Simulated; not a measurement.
Rock-salt NaI, relaxed (plane waves) with several semilocal functionals. Each gives its own volume and its own bulk modulus:

```csv
level,V0 (Å³/atom),bulk modulus B0 (GPa),ln V0,ln B0
LDA,30.661,20.77,3.4230,3.0335
r²SCAN,33.707,17.15,3.5177,2.8420
PBE,34.798,15.13,3.5496,2.7167
```

**Question.** Fit a straight line to ln B0 against ln V0. What does it predict for PBEsol, whose volume is 32.819 Å³/atom?

**Answer.** With x = ln V0 and y = ln B0: means 3.49677 and 2.86407; Σ(Δx Δy) = -0.02075, Σ(Δx²) = 0.008671, so the slope is -2.39. At x = 3.4910 the line gives y = 2.86407 + (-2.39) × (3.4910 − 3.49677) = 2.8779, or 17.78 GPa. The run with PBEsol gives 17.04 GPa, -4.2 % from the line. The rows used scatter about it by up to 2.8 %, while the largest value lies 37 % above the smallest. For comparison, PBE's own equation of state has B′ = 4.7, the slope −d ln B/d ln V at a fixed functional; the two needn't agree, since functionals also differ at one volume.

Measured: 17.9 GPa (measured, 4 K, zero-point motion not removed; as tabulated in Doll and Stoll (1998), arXiv:cond-mat/9801031).

The program's density-functional and Hartree–Fock values are scalar-relativistic unless marked +SOC, with PAW data made under PBE.

The program is a first-principles code.
